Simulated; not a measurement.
Molecule: C2H5N (charge 0, singlet). SMILES: C1NC1
Structure (B3LYP-D3(BJ)/def2-TZVP minimum search):
```
C
H 1 1.0830
H 1 1.0841 2 114.71
N 1 1.4686 2 114.80 3 -142.73
H 4 1.0144 1 110.39 2 146.03
C 4 1.4686 5 110.39 1 -65.01
H 6 1.0830 4 114.80 5 -146.03
H 6 1.0841 7 114.71 4 -142.73
```
Charge 0, spin multiplicity 1.

HF/3-21G beside other levels, property by property. Set-up: six Cartesian d functions in 6-31G* and its kin unless marked 5d; no spin-orbit coupling; non-relativistic; UHF or UKS for open shells; no dispersion term unless named; atomisation electronic, to ground-state atoms; valence correlation only. CBS marks a two-point X^-3 extrapolation of the correlation energy; Hartree-Fock from the larger set. [CCSD(T)-MP2]/basis is that difference in the basis named. First-principles rows: single points at B3LYP-D3(BJ) geometries, with unscaled harmonic terms from B3LYP/6-31G* at its own minima, enthalpies of formation by atomisation with measured atoms.

Measured values: G2/97 table in ASE (Curtiss et al.); they hold spin-orbit and core effects, anharmonicity. Coupled cluster is a level with limits of its own, used here on species with T1 under 0.025 (0.045 for open shells) and stable references: RI-MP2/CBS(cc-pVTZ,cc-pVQZ)+[CCSD(T)-MP2]/cc-pVTZ.

```tsv
property	HF/3-21G	HF/6-31G*	MP2/6-31G*	B3LYP-D3(BJ)/def2-TZVPD (unnamed code + dftd3)	to compare with
enthalpy of formation at 298 K (kcal/mol)	294.1	249.3	94.5	28.5	30.2 measured
C-H bond dissociation enthalpy at 298 K, to [CH]1CN1 + H atom (kcal/mol)	84.1	81.8	97.2	101.8	105.6 coupled cluster
atomisation energy (kcal/mol)	456.8	501.7	656.4	722.4	719.2 coupled cluster
```

As the rows show:
- enthalpy of formation at 298 K: HF/3-21G lies 263.9 kcal/mol above the measured value.
- C-H bond dissociation enthalpy at 298 K, to [CH]1CN1 + H atom: HF/3-21G lies 21.5 kcal/mol below coupled cluster.
- atomisation energy: HF/3-21G lies 262.4 kcal/mol below coupled cluster.

The properties are those with a value to compare with, at most eight drawn at random. No case is left out for the size of its miss. Left out are saddle points of the reference geometry, anions that the best level run finds unbound, excited spin states, species near biochemistry, cases with under five habitual levels, runs that failed or whose electronic state is in doubt, and table entries that another table contradicts.
